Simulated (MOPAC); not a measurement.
A run for MOPAC: PM3 on CH5N (SMILES CN).

```
PM3 1SCF PRECISE CHARGE=0 THREADS=1
CH5N

C     -0.69365066 1    -0.37464447 1     3.63835887 1
N      0.51199474 1     0.37538576 1     3.27895179 1
H     -0.58207541 1    -1.40836850 1     3.30944677 1
H     -1.54623729 1     0.04420692 1     3.10323114 1
H     -0.92499811 1    -0.37851176 1     4.71000424 1
H      1.33258284 1    -0.00955231 1     3.73093026 1
H      0.43845127 1     1.34411135 1     3.56591420 1
```

Output:

```
*******************************************************************************
 **                                                                           **
 **                              MOPAC v23.2.5                                **
 **                                                                           **
 *******************************************************************************
 ** MOPAC's Digital Object Identifier: https://doi.org/10.5281/zenodo.6511958 **
 **                                                                           **
 ** Please cite the open-source release paper for use of this MOPAC version:  **
 ** J. E. Moussa and J. J. P. Stewart (2026)                                  **
 ** MOPAC: An open-source semiempirical molecular orbital program             **
 ** J. Open Source Softw., 11(119), 8025, https://doi.org/10.21105/joss.08025 **
 *******************************************************************************

                              PM3 CALCULATION RESULTS

 *******************************************************************************
 *  PM3        - The PM3 Hamiltonian to be used
 *
 *
 *
 *                 CHARGE ON SYSTEM = 0
 *
 *
 *
 *  PRECISE    - TIGHTER CRITERIA TO BE USED
 *  1SCF       - DO 1 SCF AND THEN STOP
 *  THREADS=1  - MULTI-THREADING NOT USED
 *  T=         - A TIME OF 172800.0 SECONDS REQUESTED
 *  DUMP=N     - RESTART FILE WRITTEN EVERY 7200.0 SECONDS REQUESTED
 *******************************************************************************
PM3 1SCF PRECISE CHARGE=0 THREADS=1
 CH5N

   ATOM   CHEMICAL          X               Y               Z
  NUMBER   SYMBOL      (ANGSTROMS)     (ANGSTROMS)     (ANGSTROMS)

     1       C         -0.69365066  *  -0.37464447  *   3.63835887  *
     2       N          0.51199474  *   0.37538576  *   3.27895179  *
     3       H         -0.58207541  *  -1.40836850  *   3.30944677  *
     4       H         -1.54623729  *   0.04420692  *   3.10323114  *
     5       H         -0.92499811  *  -0.37851176  *   4.71000424  *
     6       H          1.33258284  *  -0.00955231  *   3.73093026  *
     7       H          0.43845127  *   1.34411135  *   3.56591420  *



          CARTESIAN COORDINATES

    NO.       ATOM           X           Y           Z

     1         C         -0.6937     -0.3746      3.6384
     2         N          0.5120      0.3754      3.2790
     3         H         -0.5821     -1.4084      3.3094
     4         H         -1.5462      0.0442      3.1032
     5         H         -0.9250     -0.3785      4.7100
     6         H          1.3326     -0.0096      3.7309
     7         H          0.4385      1.3441      3.5659

  H: (PM3): J. J. P. STEWART, J. COMP. CHEM. 10, 209 (1989).
  C: (PM3): J. J. P. STEWART, J. COMP. CHEM. 10, 209 (1989).
  N: (PM3): J. J. P. STEWART, J. COMP. CHEM. 10, 209 (1989).

           Empirical Formula: C H5 N  =     7 atoms



      MOLECULAR POINT GROUP   :   Cs


      RHF CALCULATION, NO. OF DOUBLY OCCUPIED LEVELS = 7


 -------------------------------------------------------------------------------
 PM3 1SCF PRECISE CHARGE=0 THREADS=1
 CH5N



     1SCF WAS SPECIFIED, SO BFGS WAS NOT USED
     SCF FIELD WAS ACHIEVED


                              PM3 CALCULATION
                                                       MOPAC v23.2.5 Linux




          FINAL HEAT OF FORMATION =         -4.87057 KCAL/MOL =     -20.37846 KJ/MOL


          COSMO AREA              =         70.82 SQUARE ANGSTROMS
          COSMO VOLUME            =         51.53 CUBIC ANGSTROMS

          IONIZATION POTENTIAL    =          9.379238 EV
          HOMO LUMO ENERGIES (EV) =         -9.379  3.041
          NO. OF FILLED LEVELS    =          7
          MOLECULAR WEIGHT        =         31.0572         POINT GROUP:  Cs

          MOLECULAR DIMENSIONS (Angstroms)

            Atom       Atom       Distance
            H     6    H     4     2.94695
            H     7    H     3     2.77141
            N     2    H     5     1.71347


          SCF CALCULATIONS        =          1





   ATOM   CHEMICAL          X               Y               Z
  NUMBER   SYMBOL      (ANGSTROMS)     (ANGSTROMS)     (ANGSTROMS)

     1       C         -0.69365066  *  -0.37464447  *   3.63835887  *
     2       N          0.51199474  *   0.37538576  *   3.27895179  *
     3       H         -0.58207541  *  -1.40836850  *   3.30944677  *
     4       H         -1.54623729  *   0.04420692  *   3.10323114  *
     5       H         -0.92499811  *  -0.37851176  *   4.71000424  *
     6       H          1.33258284  *  -0.00955231  *   3.73093026  *
     7       H          0.43845127  *   1.34411135  *   3.56591420  *

                             CARTESIAN COORDINATES

   1    C       -0.693650660    -0.374644470     3.638358870
   2    N        0.511994740     0.375385760     3.278951790
   3    H       -0.582075410    -1.408368500     3.309446770
   4    H       -1.546237290     0.044206920     3.103231140
   5    H       -0.924998110    -0.378511760     4.710004240
   6    H        1.332582840    -0.009552310     3.730930260
   7    H        0.438451270     1.344111350     3.565914200


           Empirical Formula: C H5 N  =     7 atoms



      MOLECULAR POINT GROUP   :   Cs


                  EIGENVALUES
 -33.12563 -23.09718 -16.30626 -15.27429 -14.11883 -12.60074  -9.37924   3.04120
   3.83865   4.11408   4.38823   5.39738   5.63613


              NET ATOMIC CHARGES AND DIPOLE CONTRIBUTIONS

  ATOM NO.   TYPE          CHARGE      No. of ELECS.   s-Pop       p-Pop
    1          C          -0.106629        4.1066     1.14633     2.96029
    2          N          -0.036867        5.0369     1.45135     3.58551
    3          H           0.043532        0.9565     0.95647
    4          H           0.044078        0.9559     0.95592
    5          H           0.014441        0.9856     0.98556
    6          H           0.020779        0.9792     0.97922
    7          H           0.020667        0.9793     0.97933
 DIPOLE           X         Y         Z       TOTAL
 POINT-CHG.    -0.072    -0.053    -0.042     0.099
 HYBRID        -0.130     0.086     1.413     1.422
 SUM           -0.202     0.032     1.371     1.386


          ATOMIC ORBITAL ELECTRON POPULATIONS

     Atom    s        px        py        pz
    1  C   1.14633   0.97400   1.00376   0.98254
    2  N   1.45135   0.97320   0.98576   1.62655
    3  H   0.95647
    4  H   0.95592
    5  H   0.98556
    6  H   0.97922
    7  H   0.97933

 **********************
 *                    *
 * JOB ENDED NORMALLY *
 *                    *
 **********************




 == MOPAC DONE ==
```

The run finished.

Cost: very roughly 0.03 core-seconds.
